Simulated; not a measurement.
We consider rock-salt SrS, described by r²SCAN (PAW).

Numerical settings: plane-wave cutoff 560 eV, 10×10×10 k mesh, Fermi–Dirac smearing 0.01 eV, scalar-relativistic PAW data made under PBE.

Equation-of-state points:

| V (Å³/atom) | E − E_lowest (meV/atom) | P (GPa) |
|---|---|---|
| 25.928 | 18.11 | 3.70 |
| 26.480 | 7.76 | 2.33 |
| 27.032 | 1.87 | 1.11 |
| 27.583 | 0.00 | 0.00 |
| 28.135 | 1.74 | -0.99 |
| 28.687 | 6.72 | -1.89 |
| 29.238 | 14.62 | -2.69 |

Task: Estimate the bulk modulus from the pressures at 27.032 and 28.135 Å³/atom, and compare it with a fit to all energies.

Result: B = −V dP/dV. Between V = 27.032 and 28.135 Å³/atom, dP/dV = (-0.99 − (1.11))/(28.135 − 27.032) = -1.90 GPa per Å³/atom; at the midpoint 27.584 Å³/atom this gives B ≈ 52.5 GPa. The third-order Birch–Murnaghan fit gives V0 = 27.584 Å³/atom, B0 = 52.3 GPa, B′ = 4.3, which lies within 1 % of that estimate.

Measured, for comparison: equilibrium volume per atom 27.32 Å³/atom (temperature not stated, not corrected to a static lattice; as tabulated in Roshan et al. (2021), arXiv:2110.13857). Computed less measured: equilibrium volume per atom +1.0 %.
